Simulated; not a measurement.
# BS+ (triplet): one geometry, many settings at distance B1–S2 = 2.030 Å

What do other methods and options give for BS+ (triplet) at this geometry, and how long do they take?

Program: an electronic-structure code, Gaussian basis. Level of theory: the settings change from run to run. These are calculated values, not measurements.

16 further runs of the same task are left out: 13 that didn't finish, 3 set aside as unsound or not needed.

### Step 1. The system

The geometry derives from a PBE0/def2-TZVP stationary point (not a proven minimum). One bond is set to the value named and the two fragments are kept rigid.

2 atoms, charge 1, spin multiplicity 3.

Atoms are counted from 1 here; the program's logs count them from 0.

Bond lengths: B1–S2 2.030 Å.

### Step 2. BCCD on ROHF/6-31G

Contents of in.yaml:

```yaml
crystal:
  periodic: [false, false, false]
  atoms:
    - {symbol: B, position_ang: [0.000000, 0.000000, 0.000000]}
    - {symbol: S, position_ang: [0.000000, 0.000000, 2.030000]}
basis:
  gaussian: {orbitals: 6-31G}
total_charge: 1
magnetization: {spin_polarized: false, initial_magnetization: 2}
correlation: {method: bccd, electrons: outside_noble_gas}
```

Started as:

```sh
> dft run in.yaml --threads 1 --pin off --events-out ev --progress --plain --max-ram 2393MiB
```

Output, shortened:

```text
Functional definition: HF
  name "HF"
  cite "Fock, Z. Phys. 61, 126 (1930) doi:10.1007/BF01340294"
  parent pbe
[...]
266 factors; integrals over basis functions are off by at most 1.8e-4 eV
[...]
mean field -11475.63999095 eV, -421.7219911994 hartree, gradient 1.8e-6 eV, S^2 2.000000; 5 other end points of the search recorded, 0 dependent functions left out
[...]
determinant -11475.63999095 eV, -421.7219911994 hartree, with singles and doubles -11478.21929360 eV, -421.8167788234 hartree
determinant -11475.12694045 eV, -421.7031369412 hartree, with singles and doubles -11477.59976534 eV, -421.7940115796 hartree
determinant -11472.14978652 eV, -421.5937285522 hartree, with singles and doubles -11474.76434818 eV, -421.6898119208 hartree
6 core orbitals not correlated: weight in the atoms' cores, before any rotation towards them, 1.000 or more for the frozen orbitals, at most 0.000 for the correlated occupied ones
reference -11475.63999095 eV, -421.7219911994 hartree; 5, 3 occupied and 11, 13 virtual orbitals, 266 factors
second order -1.80677300 eV of doubles, -0.06545017 eV of singles
cycle   1  -2.53665188 eV  change    4.3e-2 eV  update   3.8e-2
[...]
cycle  13  -2.53099978 eV  change    8.2e-7 eV  update   4.9e-6
Total energy: -11478.17099074 eV, -421.8150037259 hartree
```

Wall time 1.8 s (1 thread of Intel Xeon Platinum 8259CL at 2.50GHz, shared host).

From the report: correlation -2.5310 eV; largest double amplitude 0.09.

### Step 3. CCSDT(Q)/B on UHF/def2-SVP

Contents of in.yaml:

```yaml
crystal:
  periodic: [false, false, false]
  atoms:
    - {symbol: B, position_ang: [0.000000, 0.000000, 0.000000]}
    - {symbol: S, position_ang: [0.000000, 0.000000, 2.030000]}
basis:
  gaussian: {orbitals: def2-SVP}
total_charge: 1
magnetization: {spin_polarized: true, initial_magnetization: 2}
correlation: {method: ccsdt_q_b, electrons: valence}
scf: {lower_state_search: off}
```

The command is unchanged.

Output, shortened:

```text
Functional definition: HF
  name "HF"
  cite "Fock, Z. Phys. 61, 126 (1930) doi:10.1007/BF01340294"
  parent pbe
[...]
513 factors; integrals over basis functions are off by at most 9.6e-8 eV
[...]
mean field -11472.98699337 eV, -421.6244953365 hartree, gradient 4.7e-6 eV, S^2 2.037344; 0 other end points of the search recorded, 0 dependent functions left out
6 core orbitals not correlated: weight in the atoms' cores, before any rotation towards them, 1.000 or more for the frozen orbitals, at most 0.000 for the correlated occupied ones
reference -11472.98699337 eV, -421.6244953365 hartree; 5, 3 occupied and 21, 23 virtual orbitals, 513 factors
second order -3.67075082 eV of doubles, -0.00000000 eV of singles
cycle   1  -4.15611455 eV  change   -4.9e-1 eV  update   1.1e-1
[...]
cycle  25  -4.85669369 eV  change    2.0e-7 eV  update   9.6e-7
perturbative correction -0.01595125 eV, -0.0005861976 hartree
Total energy: -11477.85963832 eV, -421.8035617354 hartree
Checks for a lower state left out: stability, starts, cluster_reference, orbital_swaps, neighbouring_geometries, increment
```

Run time: 6.5 s. Hardware: 1 thread of Intel Xeon Platinum 8259CL at 2.50GHz, shared host.

From the report: ⟨S²⟩ of the determinant 2.037 (pure triplet: 2.00); correlation -4.8726 eV; T1 0.050; largest double amplitude 0.09.

### Step 4. MRCISD+Q(2,7)/6-31G

Contents of in.yaml:

```yaml
crystal:
  periodic: [false, false, false]
  atoms:
    - {symbol: B, position_ang: [0.000000, 0.000000, 0.000000]}
    - {symbol: S, position_ang: [0.000000, 0.000000, 2.030000]}
basis:
  gaussian: {orbitals: 6-31G}
total_charge: 1
magnetization: {spin_polarized: false, initial_magnetization: 2}
correlation: {method: fic_mrcisd_q, electrons: outside_noble_gas, active_space: {window: {electrons: 2, orbitals: 7}, states: [{multiplicity: 3, weights: [0.5, 0.5, 1]}], root: 1}}
accuracy: high
```

The command is unchanged.

Output, shortened:

```text
Functional definition: HF
  name "HF"
  cite "Fock, Z. Phys. 61, 126 (1930) doi:10.1007/BF01340294"
  parent pbe
[...]
445 factors; integrals over basis functions are off by at most 3.9e-9 eV
[...]
mean field -11475.64009891 eV, -421.7219951667 hartree, gradient 3.0e-8 eV, S^2 2.000000; 4 other end points of the search recorded, 0 dependent functions left out
reference -11475.64009891 eV, -421.7219951667 hartree; 11, 9 occupied and 11, 13 virtual orbitals, 445 factors
state -11475.61623062 eV, -421.7211180234 hartree
state -11472.14541033 eV, -421.5935677303 hartree
state -11471.90920070 eV, -421.5848871865 hartree
contracted CI cycle   1: correlation 0.00000000 eV, 0.0000000000 hartree, residual 8.84e0 eV
contracted CI cycle   2: correlation -2.14925069 eV, -0.0789835062 hartree, residual 2.72e0 eV
[...]
contracted CI cycle  40: correlation -2.28512693 eV, -0.0839768657 hartree, residual 4.02e-6 eV
contracted CI cycle  41: correlation -2.28512693 eV, -0.0839768657 hartree, residual 1.52e-6 eV
contracted CI cycle  42: correlation -2.28512693 eV, -0.0839768657 hartree, residual 8.47e-7 eV
contracted CI cycle  43: correlation -2.28512693 eV, -0.0839768657 hartree, residual 7.09e-7 eV
contracted CI cycle  44: correlation -2.28512693 eV, -0.0839768657 hartree, residual 1.62e-6 eV
contracted CI cycle  45: correlation -2.28512693 eV, -0.0839768657 hartree, residual 1.41e-6 eV
contracted CI cycle  46: correlation -2.28512693 eV, -0.0839768657 hartree, residual 5.22e-7 eV
contracted CI cycle  47: correlation -2.28512693 eV, -0.0839768657 hartree, residual 2.27e-7 eV
contracted CI cycle  48: correlation -2.28512693 eV, -0.0839768657 hartree, residual 1.08e-7 eV
state -11471.90920070 eV, -421.5848871865 hartree; corrected -11474.53397414 eV, -421.6813458312 hartree
Total energy: -11475.33675538 eV, -421.7108474974 hartree
```

Run time: 9 s. Hardware: 1 thread of Intel Xeon Platinum 8259CL at 2.50GHz, shared host.


### Step 5. CCSDT on ROHF/6-31G

Contents of in.yaml:

```yaml
crystal:
  periodic: [false, false, false]
  atoms:
    - {symbol: B, position_ang: [0.000000, 0.000000, 0.000000]}
    - {symbol: S, position_ang: [0.000000, 0.000000, 2.030000]}
basis:
  gaussian: {orbitals: 6-31G, fitting: {mean_field: def2-universal-jkfit}}
total_charge: 1
magnetization: {spin_polarized: false, initial_magnetization: 2}
correlation: {method: ccsdt, electrons: outside_noble_gas}
```

The command is unchanged.

Output, shortened:

```text
Functional definition: HF
  name "HF"
  cite "Fock, Z. Phys. 61, 126 (1930) doi:10.1007/BF01340294"
  parent pbe
[...]
203 factors; integrals over basis functions are off by at most 2.4e-3 eV
[...]
mean field -11475.63976260 eV, -421.7219828075 hartree, gradient 2.0e-6 eV, S^2 2.000000; 5 other end points of the search recorded, 0 dependent functions left out
[...]
determinant -11475.63976260 eV, -421.7219828075 hartree, with singles and doubles -11478.21905035 eV, -421.8167698841 hartree
determinant -11475.12676401 eV, -421.7031304573 hartree, with singles and doubles -11477.59956158 eV, -421.7940040915 hartree
determinant -11472.14925326 eV, -421.5937089552 hartree, with singles and doubles -11474.76392689 eV, -421.6897964390 hartree
6 core orbitals not correlated: weight in the atoms' cores, before any rotation towards them, 1.000 or more for the frozen orbitals, at most 0.000 for the correlated occupied ones
reference -11475.63976260 eV, -421.7219828075 hartree; 5, 3 occupied and 11, 13 virtual orbitals, 203 factors
second order -1.80674347 eV of doubles, -0.06545557 eV of singles
cycle   1  -2.15828433 eV  change   -2.8e-1 eV  update   1.2e-1
[...]
cycle  26  -2.76813254 eV  change   -2.2e-7 eV  update   3.6e-7
Total energy: -11478.40789514 eV, -421.8237098020 hartree
```

It took 3 s on 1 thread of Intel Xeon Platinum 8259CL at 2.50GHz, shared host.

From the report: correlation -2.7681 eV; T1 0.060; largest double amplitude 0.10.

### Step 6. CCSDT(Q)/B on UHF/6-31G

Contents of in.yaml:

```yaml
crystal:
  periodic: [false, false, false]
  atoms:
    - {symbol: B, position_ang: [0.000000, 0.000000, 0.000000]}
    - {symbol: S, position_ang: [0.000000, 0.000000, 2.030000]}
basis:
  gaussian: {orbitals: 6-31G}
total_charge: 1
magnetization: {spin_polarized: true, initial_magnetization: 2}
correlation: {method: ccsdt_q_b, electrons: all}
```

The command is unchanged.

Output, shortened:

```text
Functional definition: HF
  name "HF"
  cite "Fock, Z. Phys. 61, 126 (1930) doi:10.1007/BF01340294"
  parent pbe
[...]
445 factors; integrals over basis functions are off by at most 9.5e-8 eV
[...]
mean field -11475.84693986 eV, -421.7295964313 hartree, gradient 5.2e-6 eV, S^2 2.055292; 16 other end points of the search recorded, 0 dependent functions left out
determinant -11475.84693986 eV, -421.7295964313 hartree, with singles and doubles -11478.34554417 eV, -421.8214184460 hartree
determinant -11475.20798772 eV, -421.7061153732 hartree, with singles and doubles -11477.70078855 eV, -421.7977241140 hartree
determinant -11473.51859902 eV, -421.6440314837 hartree, with singles and doubles -11474.94959117 eV, -421.6966194752 hartree
determinant -11472.65762048 eV, -421.6123911059 hartree, with singles and doubles -11474.80676045 eV, -421.6913705432 hartree
determinant -11472.42771889 eV, -421.6039423782 hartree, with singles and doubles -11474.30778314 eV, -421.6730334651 hartree
determinant -11472.40179615 eV, -421.6029897351 hartree, with singles and doubles -11474.91546092 eV, -421.6953652119 hartree
reference -11475.84693986 eV, -421.7295964313 hartree; 11, 9 occupied and 11, 13 virtual orbitals, 445 factors
second order -1.75870359 eV of doubles, -0.00000000 eV of singles
cycle   1  -2.05783632 eV  change   -3.0e-1 eV  update   1.1e-1
[...]
cycle  23  -2.66753836 eV  change    9.7e-7 eV  update   2.2e-6
perturbative correction 0.00148644 eV, 0.0000546256 hartree
Total energy: -11478.51299178 eV, -421.8275720323 hartree
```

It took 22 s on 1 thread of Intel Xeon Platinum 8259CL at 2.50GHz, shared host; peak memory 0.45 GiB.

From the report: ⟨S²⟩ of the determinant 2.055 (pure triplet: 2.00); correlation -2.6661 eV; T1 0.033; largest double amplitude 0.10.

### Step 7. CCSDT(Q)/B on ROHF/6-31G

in.yaml, as its differences from that of step 6:

```diff
@@ -8,3 +8,3 @@
 total_charge: 1
-magnetization: {spin_polarized: true, initial_magnetization: 2}
-correlation: {method: ccsdt_q_b, electrons: all}
+magnetization: {spin_polarized: false, initial_magnetization: 2}
+correlation: {method: ccsdt_q_b, electrons: all, diis_vectors: 1}
```

Same command.

Output, shortened:

```text
Functional definition: HF
  name "HF"
  cite "Fock, Z. Phys. 61, 126 (1930) doi:10.1007/BF01340294"
  parent pbe
[...]
445 factors; integrals over basis functions are off by at most 9.5e-8 eV
[...]
mean field -11475.64009892 eV, -421.7219951670 hartree, gradient 1.8e-6 eV, S^2 2.000000; 5 other end points of the search recorded, 0 dependent functions left out
[...]
determinant -11475.64009892 eV, -421.7219951670 hartree, with singles and doubles -11478.32125779 eV, -421.8205259384 hartree
determinant -11475.12697851 eV, -421.7031383398 hartree, with singles and doubles -11477.69959649 eV, -421.7976803067 hartree
determinant -11472.14995863 eV, -421.5937348771 hartree, with singles and doubles -11474.86429297 eV, -421.6934848243 hartree
reference -11475.64009892 eV, -421.7219951670 hartree; 11, 9 occupied and 11, 13 virtual orbitals, 445 factors
second order -1.92021505 eV of doubles, -0.06564269 eV of singles
cycle   1  -2.26093706 eV  change   -2.7e-1 eV  update   1.2e-1
[...]
cycle  51  -2.87371766 eV  change    2.3e-7 eV  update   7.9e-7
perturbative correction 0.00296926 eV, 0.0001091183 hartree
Total energy: -11478.51084732 eV, -421.8274932248 hartree
```

Run time: 28 s. Hardware: 1 thread of Intel Xeon Platinum 8259CL at 2.50GHz, shared host; peak memory 0.43 GiB.

From the report: correlation -2.8707 eV; T1 0.038; largest double amplitude 0.10.

### Step 8. All runs side by side

Where basis and cores are those of an earlier FCI/6-31G run (-11478.4045 eV), and the state is the same kind, the miss against it is given.

```csv
level,correlated,functions,energy (eV),from FCI (meV),time
BCCD on ROHF/6-31G,outside noble gas,22,-11478.1710,233.5,1.8 s
CCSDT(Q)/B on UHF/def2-SVP,valence,32,-11477.8596,,6.5 s
"MRCISD+Q(2,7)/6-31G (excited root 1 of an average)",outside noble gas,22,-11475.3368,,9 s
CCSDT on ROHF/6-31G,outside noble gas,22,-11478.4079,-3.4,3 s
CCSDT(Q)/B on UHF/6-31G,all,22,-11478.5130,,22 s
CCSDT(Q)/B on ROHF/6-31G,all,22,-11478.5108,,28 s
```

### Step 9. Summary of results

| quantity | value |
| --- | --- |
| runs | 6 |
| quickest | BCCD on ROHF/6-31G, 1.8 s |
| slowest | CCSDT(Q)/B on ROHF/6-31G, 28 s |

Total energies in different bases, with other cores or another treatment of relativity can't be set against each other. CCSDT(Q)/B on ROHF/6-31G took 15 times as long as BCCD on ROHF/6-31G; the jobs differ in more than the method. Among the correlated runs with a miss given, it spans -3 to +234 meV.
